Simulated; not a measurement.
# Property card for ZrRh$_{3}$

Theory: DFT PBEsol, scalar-relativistic, plane waves, PAW.

Settings: cutoff 420 eV, Γ-centred mesh 12×12×12 on the computed 4-atom cell, Gaussian smearing of 0.10 eV; no spin polarisation.

The structure is relaxed at this level of theory with its symmetry kept. Whether it is the stable form of this composition wasn't checked.

```xyz
4
Lattice="3.9046 0.0000 0.0000 0.0000 3.9046 0.0000 0.0000 0.0000 3.9046" Properties=species:S:1:pos:R:3 pbc="T T T"
Zr    0.0000    0.0000    0.0000
Rh    0.0000    1.9523    1.9523
Rh    1.9523    0.0000    1.9523
Rh    1.9523    1.9523    0.0000
```

```json
{
  "Space group": "Pm-3m (No. 221)",
  "Volume per atom": "14.88 Å³",
  "Formation energy from the elements' standard states (uncorrected)": "-0.697 eV/atom",
  "Kohn–Sham band gap": "none (metal)",
  "Density of states at the Fermi level": "3.45 states/eV per cell",
  "Löwdin character within 0.5 eV of the Fermi level": "Rh 4d 73 %, Zr 4d 13 %",
  "Bulk modulus": "238 GPa",
  "Its pressure derivative": "4.7",
  "Bader charges (e)": "Zr (1 in the cell) 1.62, Rh (3 in the cell) -0.54"
}
```

Timing: 8 of the runs behind this took 1.2 to 61 s of wall time each (median 11 s), on 1 to 4 threads of Arm Neoverse V1 or Intel Xeon 6975P-C (Granite Rapids), where recorded. Some hosts were shared with other jobs. The program was a development build.
